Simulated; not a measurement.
**Property card for SiC**

SiC:
```
SiC
1.0
    3.07292     0.00000     0.00000
   -1.53646     2.66123     0.00000
    0.00000     0.00000    10.05648
Si C
4 4
Direct
  0.66667   0.33333   0.93785
  0.33333   0.66667   0.43785
  0.00000   0.00000   0.68794
  0.00000   0.00000   0.18794
  0.66667   0.33333   0.74978
  0.33333   0.66667   0.24978
  0.00000   0.00000   0.50042
  0.00000   0.00000   0.00042
```

Space group P6_3mc (No. 186), 4H polytype; conventional cell a = 3.073 Å, b = 3.073 Å, c = 10.056 Å, α = 90.00°, β = 90.00°, γ = 120.00°.

Method: plane-wave PAW HSE06. The cell and atoms are relaxed at this level. Other levels are named where they apply.

Cell and energy:

```
Property             Result
---------------  ----------
Volume per atom    10.28 Å³
Density          3.24 g/cm³
```

Electronic structure:

```
Property                                                        Value
----------------------------------------  ---------------------------
Band gap                                           3.15 eV (indirect)
Valence-band maximum                                             at Γ
Conduction-band minimum                   at M (3 equivalent valleys)
Smallest direct gap on the standard path                      4.38 eV
```

Mechanics:

```
Quantity                             Result
----------------------------------  -------
Bulk modulus (Birch–Murnaghan fit)  233 GPa
Pressure derivative B′                  3.8
```

Charges:

```
Property                                       Value
-------------  -------------------------------------
Bader charges  Si +2.86 to +2.87, C -2.87 to -2.86 e
```

Measured values beside these (the calculation is for a static lattice, so differences also hold thermal and zero-point effects unless the basis says static lattice):

```tsv
quantity	measured	HSE06	basis and source
gap (eV)	3.26	3.15	temperature not stated; as given in Daiki Deguchi, Kazunori Sato, Hiori Kino et al., Japanese Journal of Applied Physics (2016), arXiv:1512.06930
```

The cell was relaxed with HSE06 under the symmetry of its start. The hybrid was solved on a coarse mesh, the path and, where they were found, the r²SCAN edge points; its band edges are the extreme levels among these.

Potentials: the later of the program's two PAW sets.
